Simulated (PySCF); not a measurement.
# H2O (water): PBE/6-31G

What is the vertical ionisation energy of H2O (water) at PBE/6-31G? The job is set up through a Python script.

Program for the calculation: PySCF 2.14.0.

8 further runs of the same task are left out: 8 set aside as unsound or not needed.

**Experimental background.**

From NIST CCCBDB, for the gas: dipole moment 1.85 D.

How close the calculation comes is told below.

### 1 The system as given

The species is H2O (3 atoms), meant as a singlet with charge 0. SMILES: `O`. Geometry: relaxed at PBE0-D4/def2-TZVP.

Bond lengths: O1–H2 0.960 Å, O1–H3 0.960 Å. Angles: H2–O1–H3 105.1°.

### 2 A single-point energy at PBE/6-31G

calc.py reads:

```python
from pyscf import gto, dft

mol = gto.Mole()
mol.atom = [
    ('O', (-0.302700, 0.200200, -0.140600)),
    ('H', (0.466500, 0.548400, 0.315300)),
    ('H', (-0.163800, -0.748600, -0.174700)),
]
mol.basis = '6-31g'
mol.verbose = 3
mol.max_memory = 1860
mol.build()

mf = dft.RKS(mol, xc='pbe')
mf.grids.level = 5
mf.conv_tol = 1e-10
mf.kernel()
if not mf.converged:
    mf = mf.newton().run(mf.mo_coeff, mf.mo_occ)

energy = mf.e_tot
print(f'total energy: {energy:.8f} hartree')
```

Run with:

```console
$ OMP_NUM_THREADS=1 python calc.py
```

Output:

```text
converged SCF energy = -76.2983980136878
total energy: -76.29839801 hartree
```

Run time: 1.1 s. Hardware: 1 thread of Intel Xeon Platinum 8375C at 2.90GHz (Ice Lake), shared host; peak memory 0.15 GiB.

### 3 The doublet cation

run.py reads:

```python
from pyscf import gto, dft

mol = gto.M(
    atom='O -0.302700 0.200200 -0.140600; H 0.466500 0.548400 0.315300; H -0.163800 -0.748600 -0.174700',
    charge=1,
    max_memory=1860,
    basis='6-31g',
    verbose=3,
    spin=1,
)

calc0 = dft.UKS(mol)
calc0.xc = 'pbe'
calc0.conv_tol = 1e-10
calc0.grids.level = 5
calc0.kernel()
if not calc0.converged:
    calc0 = calc0.newton().run(calc0.mo_coeff, calc0.mo_occ)

e_final = calc0.e_tot
print('E(%s) = %.9f' % ('PBE', e_final))
```

Run with:

```console
$ OMP_NUM_THREADS=1 python run.py
```

Output:

```text
converged SCF energy = -75.8433174805902  <S^2> = 0.75140772  2S+1 = 2.0014072
E(PBE) = -75.843317481
```

It took 1.6 s on 1 thread of Intel Xeon Platinum 8375C at 2.90GHz (Ice Lake), shared host; peak memory 0.16 GiB.

### 4 Summary of results

Level: PBE/6-31G.

```
                                          quantity         value
                         singlet H2O: total energy  -76.29840 Eh
                        singlet H2O: dipole moment        2.42 D
                          singlet H2O: HOMO energy      -6.19 eV
                          singlet H2O: LUMO energy       0.97 eV
                        singlet H2O: HOMO–LUMO gap       7.16 eV
                      doublet cation: total energy  -75.84332 Eh
doublet cation: HOMO energy (highest over α and β)     -20.73 eV
 doublet cation: LUMO energy (lowest over α and β)     -18.39 eV
                              doublet cation: ⟨S²⟩         0.751
vertical ionisation energy (to the doublet cation)     12.383 eV
```

**Reading.** The vertical ionisation energy comes to 12.38 eV (286 kcal/mol). −ε(HOMO) before ionisation, 6.19 eV, is 6.19 eV below this ionisation energy. Mulliken charges (singlet H2O) run from -0.70 on O1 to +0.35 on H2. At PBE/6-31G: Experiment gives 1.85 D for the dipole moment (NIST CCCBDB), so the computed value is 0.57 D (31 %) too high. Mulliken charges (doublet cation) run from -0.03 on O1 to +0.51 on H2.
